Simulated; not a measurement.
Cohesive energy (eV/atom) along a series of related solids, from r²SCAN (plane waves, PAW); HSE06 (PAW).

```tsv
solid	r²SCAN	HSE06	measured
hcp Be	3.80	?	3.32†
hcp Mg	1.71	1.52	1.51†
fcc Ca	2.08	1.81	1.86
fcc Sr	1.79	1.57	1.73
bcc Ba	2.04	1.77	1.91
```

### Question
Estimate the withheld HSE06 value from the other rows.

### Answer
One way: carry over the typical difference. The differences HSE06 − r²SCAN of the other rows, sorted by size rather than by row: -0.27, -0.27, -0.22, -0.19; median -0.245. hcp Be: 3.80 + (-0.245) = 3.55 eV/atom; the run gives 3.70 eV/atom. The differences spread from -0.27 to -0.19. hcp Be lies outside that spread.

HSE06 less measured, from the printed values: hcp Be +0.38 eV/atom, hcp Mg +0.01 eV/atom, fcc Ca -0.05 eV/atom, fcc Sr -0.16 eV/atom, bcc Ba -0.14 eV/atom.

A member of the series is missing where a level wasn't run or failed, where a doubt is noted on the run or the magnetic state, for phases of high temperature or layered ones, and where values are held back for tests. The withheld row was drawn at random.

Spin–orbit coupling is left out, also for the solids with elements from indium on (bcc Ba); its size isn't shown.

Free atoms are in their closed-shell ground state, without a spin moment; at levels without +SOC their spin–orbit coupling is left out. Each level is taken at its own relaxed cell. The program's density-functional and Hartree–Fock values are scalar-relativistic unless marked +SOC, with PAW data made under PBE.

Measured values are for low temperature or corrected to a static lattice. References as tabulated in Kittel's textbook; Mejia-Rodriguez and Trickey (2018), arXiv:1807.09216; Jana et al. (2018), arXiv:1807.00350.

† marks references with one source in our tables, § those from which a value of another source on file, of any temperature and not printed here, differs by over 15 %; either can be at fault.
